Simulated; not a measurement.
# C6H6 (SMILES c1ccccc1): wB97X/def2-SVP

What is the vertical ionisation energy of C6H6 at wB97X/def2-SVP? 

The results are computed with an electronic-structure code.

28 further runs of the same task are left out: 28 set aside as unsound or not needed.

**Measured values to compare with.**

NIST CCCBDB quotes, for the gas: vertical ionisation energy 9.25 eV.

The runs below are set against these values where they give the same quantity.

## 1. The molecule

The species is C6H6 (12 atoms), meant as a singlet with charge 0. As SMILES, `c1ccccc1`. Geometry: relaxed at PBE0-D4/def2-TZVP.

Bond lengths: C1–C2 1.387 Å, C2–C3 1.387 Å, C3–C4 1.387 Å, C4–C5 1.387 Å, C1–C6 1.387 Å, C5–C6 1.387 Å, C1–H7 1.084 Å, C2–H8 1.084 Å, C3–H9 1.084 Å, C4–H10 1.084 Å, C5–H11 1.084 Å, C6–H12 1.084 Å. Some angles: C1–C2–C3 120.0°, C2–C1–C6 120.0°, C2–C3–C4 120.0°, C3–C4–C5 120.0°, C4–C5–C6 120.0°, C1–C6–C5 120.0°, C1–C2–H8 120.0°, C3–C2–H8 120.0°, C2–C1–H7 120.0°, C6–C1–H7 120.0°.

## 2. A single-point energy at wB97X/def2-SVP

The input, in.yaml:

```yaml
basis:
  gaussian:
    orbitals: def2-SVP
crystal:
  periodic: [false, false, false]
  atoms:
    - {symbol: C, position_ang: [-0.870060, -0.988190, 0.437590]}
    - {symbol: C, position_ang: [0.374170, -0.845270, 1.034690]}
    - {symbol: C, position_ang: [1.244250, 0.142930, 0.597090]}
    - {symbol: C, position_ang: [0.870080, 0.988190, -0.437610]}
    - {symbol: C, position_ang: [-0.374150, 0.845260, -1.034720]}
    - {symbol: C, position_ang: [-1.244230, -0.142930, -0.597110]}
    - {symbol: H, position_ang: [-1.549930, -1.760350, 0.779580]}
    - {symbol: H, position_ang: [0.666480, -1.505780, 1.843210]}
    - {symbol: H, position_ang: [2.216480, 0.254660, 1.063680]}
    - {symbol: H, position_ang: [1.549930, 1.760370, -0.779580]}
    - {symbol: H, position_ang: [-0.666490, 1.505790, -1.843200]}
    - {symbol: H, position_ang: [-2.216500, -0.254670, -1.063620]}
hamiltonian:
  xc: {name: wB97X}
accuracy: high
output: {orbitals: {seedname: orbitals}}
```

On the command line:

```bash
dft run in.yaml --threads 1 --pin off --max-ram 3480MiB --events-out events.jsonl --progress --plain --runs-dir runs
```

Output:

```text
Warning: RAYON_NUM_THREADS=1 ignored (pool sized by the plan → 1); use --threads N
Functional definition: wB97X
  name "wB97X"
  parameter omega = 0.3/bohr
  parameter cx = 0.157706
  parameter cx1 = 0.726479
  parameter cx2 = 1.04760
  parameter cx3 = -5.70635
  parameter cx4 = 13.2794
  parameter css1 = -4.33879
  parameter css2 = 18.2308
  parameter css3 = -31.7430
  parameter css4 = 17.2901
  parameter cos1 = 2.37031
  parameter cos2 = -11.3995
  parameter cos3 = 6.58405
  parameter cos4 = -3.78132
  exchange = spin_sum(e_x_unif_sr(omega)*poly(b97_u_x, 1 - cx, cx1, cx2, cx3, cx4)) + cx*exact_x_sr(omega)
      + exact_x_lr(omega)
  correlation = spin_sum(e_c_pw_same_spin*poly(b97_u_same, 1, css1, css2, css3, css4))
      + integral(e_c_pw_opposite_spin*poly(b97_u_opposite, 1, cos1, cos2, cos3, cos4))
2823 factors; integrals over basis functions are off by at most 3.3e-9 eV
407 factors; integrals over basis functions are off by at most 1.6e-9 eV
mean field evaluation 1: about -6310.4538 eV, gradient 3.2e1 eV
mean field evaluation 2: about -6312.3026 eV, gradient 2.0e1 eV
mean field evaluation 4: about -6313.2546 eV, gradient 2.8e-1 eV
mean field evaluation 8: about -6313.4437 eV, gradient 1.2e-2 eV
mean field evaluation 16: about -6313.4437 eV, gradient 9.2e-7 eV
mean field -6313.44373260 eV, -232.0147777672 hartree, gradient 7.0e-8 eV, S^2 0.000000; 0 other end points of the search recorded, 0 dependent functions left out
reference -6313.44372961 eV, -232.0147776573 hartree; 21, 21 occupied and 93, 93 virtual orbitals, 2823 factors
Total energy: -6313.44372961 eV, -232.0147776573 hartree
```

Wall time 17 s (1 thread of Intel Xeon 6975P-C (Granite Rapids), shared host); peak memory 0.74 GiB.

## 3. The doublet cation, same level

The input, molecule.yaml:

```yaml
crystal:
  periodic: [false, false, false]
  atoms:
    - symbol: C
      position_ang: [-0.870060, -0.988190, 0.437590]
    - symbol: C
      position_ang: [0.374170, -0.845270, 1.034690]
    - symbol: C
      position_ang: [1.244250, 0.142930, 0.597090]
    - symbol: C
      position_ang: [0.870080, 0.988190, -0.437610]
    - symbol: C
      position_ang: [-0.374150, 0.845260, -1.034720]
    - symbol: C
      position_ang: [-1.244230, -0.142930, -0.597110]
    - symbol: H
      position_ang: [-1.549930, -1.760350, 0.779580]
    - symbol: H
      position_ang: [0.666480, -1.505780, 1.843210]
    - symbol: H
      position_ang: [2.216480, 0.254660, 1.063680]
    - symbol: H
      position_ang: [1.549930, 1.760370, -0.779580]
    - symbol: H
      position_ang: [-0.666490, 1.505790, -1.843200]
    - symbol: H
      position_ang: [-2.216500, -0.254670, -1.063620]
basis:
  gaussian: {orbitals: def2-SVP}
hamiltonian: {xc: {name: wB97X}}
total_charge: 1
accuracy: high
output: {orbitals: {seedname: orbitals}}
magnetization: {spin_polarized: true, initial_magnetization: 1}
```

On the command line:

```bash
dft run molecule.yaml --threads 1 --pin off --max-ram 3480MiB --events-out events.jsonl --progress --plain --runs-dir runs
```

Output (excerpt; [...] marks lines left out):

```text
Warning: RAYON_NUM_THREADS=1 ignored (pool sized by the plan → 1); use --threads N
[... 2 set-up lines as earlier in the session ...]
[...]
      + exact_x_lr(omega)
[...]
      + integral(e_c_pw_opposite_spin*poly(b97_u_opposite, 1, cos1, cos2, cos3, cos4))
2818 factors; integrals over basis functions are off by at most 3.4e-9 eV
407 factors; integrals over basis functions are off by at most 1.6e-9 eV
[...]
mean field -6304.08914208 eV, -231.6710029065 hartree, gradient 4.9e-8 eV, S^2 0.772853; 2 other end points of the search recorded, 0 dependent functions left out
reference -6304.08913920 eV, -231.6710028003 hartree; 21, 20 occupied and 93, 94 virtual orbitals, 2818 factors
Total energy: -6304.08913920 eV, -231.6710028003 hartree
```

Run time: 2.7 min. Hardware: 1 thread of Intel Xeon 6975P-C (Granite Rapids), shared host; peak memory 1.2 GiB.

## 4. Results

At wB97X/def2-SVP:

```
                                          quantity          value
                        singlet C6H6: total energy  -232.01478 Eh
                         singlet C6H6: HOMO energy       -9.48 eV
                         singlet C6H6: LUMO energy        2.08 eV
                       singlet C6H6: HOMO–LUMO gap       11.57 eV
                      doublet cation: total energy  -231.67100 Eh
doublet cation: HOMO energy (highest over α and β)      -15.63 eV
 doublet cation: LUMO energy (lowest over α and β)       -9.21 eV
                              doublet cation: ⟨S²⟩          0.773
vertical ionisation energy (to the doublet cation)       9.355 eV
```

**Reading.** Removing an electron at fixed nuclei costs 9.35 eV (903 kJ/mol). The negative HOMO energy of the first species, 9.48 eV, lies 0.13 eV above that difference. The measured vertical value is 9.25 eV (NIST CCCBDB): this level is 0.10 eV (1.1 %) too high.
